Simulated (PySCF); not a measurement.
# C₃H₃NS: electronic structure in real space

Aim: take C₃H₃NS and analyse its density (charges, bond critical points, surface potential) and localise its valence orbitals.

Method: levels as typed in each script, gas phase, geometry from GFN2-xTB; program: PySCF 2.14.0.

## 1. Where the work starts

SMILES `c1cscn1`, 8 atoms, charge 0, spin multiplicity 1.

Bond lengths: C1–C2 1.359 Å, C1–N5 1.353 Å, C1–H6 1.075 Å, C2–S3 1.719 Å, C2–H7 1.071 Å, S3–C4 1.738 Å, C4–N5 1.280 Å, C4–H8 1.071 Å. Angles: C2–C1–N5 115.1°, C2–C1–H6 125.8°, N5–C1–H6 119.1°, C1–C2–S3 110.3°, C1–C2–H7 129.0°, S3–C2–H7 120.7°, C2–S3–C4 88.0°, S3–C4–N5 115.1°, S3–C4–H8 120.7°, N5–C4–H8 124.2°, C1–N5–C4 111.6°.

Geometry (Å):

```mol
C3H3NS
  3D, bonds by distance, orders not assigned

  8  8  0  0  0  0  0  0  0  0999 V2000
    1.2900   -0.5838    0.0000 C   0  0
    0.0819   -1.2056    0.0000 C   0  0
   -1.1857   -0.0447    0.0000 S   0  0
    0.0325    1.1945    0.0000 C   0  0
    1.2393    0.7683    0.0000 N   0  0
    2.2477   -1.0711    0.0000 H   0  0
   -0.1367   -2.2537    0.0000 H   0  0
   -0.2406    2.2305    0.0000 H   0  0
  1  2  8  0
  2  3  8  0
  3  4  8  0
  4  5  8  0
  1  6  8  0
  2  7  8  0
  4  8  8  0
  1  5  8  0
M  END
```

## 2. Density, bond paths and surface potential (PBE0/def2-svpd)

Contents of input.py:

```python
import numpy as np
from pyscf import gto, scf, dft
from pyscf.scf import atom_ks, atom_hf
from scipy.linalg import block_diag

def solve(mol, dm0=None, hcore=None):
    mf = (dft.UKS if mol.spin else dft.RKS)(mol, xc='pbe0')
    mf.grids.level = 3
    mf = mf.density_fit(auxbasis='def2-universal-jkfit')
    mf.conv_tol, mf.max_cycle = 1e-8, 80
    if hcore is not None:
        mf.get_hcore = lambda *args: hcore
    mf.kernel(dm0)
    if not mf.converged:
        mf = mf.newton().run(mf.mo_coeff, mf.mo_occ, max_cycle=30)
    assert mf.converged, 'SCF not converged'
    return mf

mol = gto.M(atom='''
C      1.28997    -0.58378     0.00000
C      0.08185    -1.20557     0.00000
S     -1.18573    -0.04469     0.00000
C      0.03252     1.19448     0.00000
N      1.23931     0.76835     0.00000
H      2.24771    -1.07109     0.00000
H     -0.13666    -2.25366     0.00000
H     -0.24055     2.23053     0.00000
''', basis='def2-svpd', charge=0, spin=0, verbose=4)
mf = solve(mol)
mf.analyze()
# spherically averaged free atoms, for the promolecule
atm = atom_ks.get_atm_nrks(mol, xc='pbe0')
pro = block_diag(*[(atm[a[0]][2] * atm[a[0]][3]) @ atm[a[0]][2].T for a in mol._atom])
np.savez('result.npz', e=mf.e_tot, c=mf.mo_coeff, occ=mf.mo_occ, eps=mf.mo_energy, pro=pro, dip=mf.dip_moment(verbose=0), s2=mf.spin_square()[0])
```

Started as:

```bash
$ OMP_NUM_THREADS=1 python input.py
```

## 4. Localised orbitals (wB97X/def2-svpd)

Contents of input.py:

```python
import numpy as np
from pyscf import gto, scf, dft, lo
from pyscf.data.elements import chemcore

def solve(mol, dm0=None, hcore=None):
    mf = (dft.UKS if mol.spin else dft.RKS)(mol, xc='wb97x')
    mf.grids.level = 3
    mf = mf.density_fit(auxbasis='def2-universal-jkfit')
    mf.conv_tol, mf.max_cycle = 1e-8, 80
    if hcore is not None:
        mf.get_hcore = lambda *args: hcore
    mf.kernel(dm0)
    if not mf.converged:
        mf = mf.newton().run(mf.mo_coeff, mf.mo_occ, max_cycle=30)
    assert mf.converged, 'SCF not converged'
    return mf

mol = gto.M(atom='''
C      1.28997    -0.58378     0.00000
C      0.08185    -1.20557     0.00000
S     -1.18573    -0.04469     0.00000
C      0.03252     1.19448     0.00000
N      1.23931     0.76835     0.00000
H      2.24771    -1.07109     0.00000
H     -0.13666    -2.25366     0.00000
H     -0.24055     2.23053     0.00000
''', basis='def2-svpd', charge=0, spin=0, verbose=4)
mf = solve(mol)
occ_all = mf.mo_coeff[:, mf.mo_occ > 0]
occ = occ_all[:, chemcore(mol):]
loc = lo.ibo.ibo(mol, occ, iaos=lo.iao.iao(mol, occ_all))
fock, s = mf.get_fock(), mf.get_ovlp()
ortho = lo.orth_ao(mol, 'meta_lowdin')
ortho = lo.vec_lowdin(lo.iao.iao(mol, occ_all), s)
labels = lo.iao.reference_mol(mol).ao_labels(fmt=None)
vir = lo.vvo.livvo(mol, occ_all, mf.mo_coeff[:, mf.mo_occ == 0])
both = np.hstack([loc, vir])
p = (ortho.T @ s @ both) ** 2
pop = np.array([p[[l[0] == a for l in labels]].sum(0) for a in range(mol.natm)])
spd = np.array([[p[[l[0] == a and l[2][-1] == k for l in labels]].sum(0) for k in 'spd'] for a in range(mol.natm)])
eps = np.einsum('pi,pq,qi->i', both, fock, both)
for i in np.argsort(eps):
    top = np.argsort(-pop[:, i])[:3]
    print('%3d %s %9.4f Eh ' % (i + 1, 'occ' if i < loc.shape[1] else 'vir', eps[i]), '  '.join('%s%d %.3f' % (mol.atom_symbol(a), a + 1, pop[a, i]) for a in top))
np.savez('result.npz', c=both, nocc=loc.shape[1], pop=pop, spd=spd, eps=eps, e=mf.e_tot)
```

(Steps that only read results are left out.)

**Question.** What will these runs give? Wanted: dipole moment; HOMO, LUMO.

The runs gave:

| quantity | value |
| --- | --- |
| dipole moment (PBE0/def2-svpd) | 1.48 D |
| HOMO, LUMO (PBE0/def2-svpd) | -7.43, -0.90 eV |
| localised occupied orbitals above −45 eV (wB97X/def2-svpd) | 13 |

**Reading.** At PBE0/def2-svpd: The highest Hirshfeld charge is on S3 (+0.09 e), the lowest on N5 (−0.17 e). Measured dipole moment of C3H3NS: 1.62 D (NIST CCCBDB Release 22 (SRD 101), experimental dipoles). This calculation gives 1.48 D (-0.14 D). The geometry is from GFN2-xTB, and vibration is left out. The geometry was not optimised at these levels.

**Sources of the measured values.**

From NIST CCCBDB Release 22 (SRD 101), experimental dipoles, for the gas of C3H3NS: dipole moment 1.62 D.

Time and hardware: of two timed runs behind this (inputs of 8 atoms), the shorter took 8.4 s of wall time and the longer 9 s, on one thread of Intel Xeon 6975P-C (Granite Rapids). The hosts were shared with other jobs.
